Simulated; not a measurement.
Problem. BAs (zinc blende, F-43m) is relaxed with PBEsol in a plane-wave PAW code. What lattice parameters of the conventional cell result?

Solution. a = 4.768 Å.

Problem. Is it a metal or does it have a gap at this level?

Solution. A gap of 1.08 eV, indirect.

Measured, for comparison: gap (eV) 1.82 [indirect, absorption edge; room temperature; sources disagree; as given in Joon Sang Kang, Man Li, Huan Wu et al., Applied Physics Letters (2019), arXiv:1911.11281] against 1.08 (1.01 with spin–orbit coupling); HSE06 1.82; a (Å) 4.777 [room temperature; as given in M J Lucero, T M Henderson, G E Scuseria, Journal of Physics Condensed Matter (2012), arXiv:1111.4515] against 4.768. The calculation is for a static lattice.

The cell was relaxed with PBEsol under the symmetry of its start. Scalar-relativistic: spin–orbit coupling is off unless named, which matters more the heavier the elements.

Potentials: the earlier of the program's two PAW sets. The files were generated under PBE; for other functionals the program regenerates the frozen cores, and for LDA and PBEsol the local potential too.
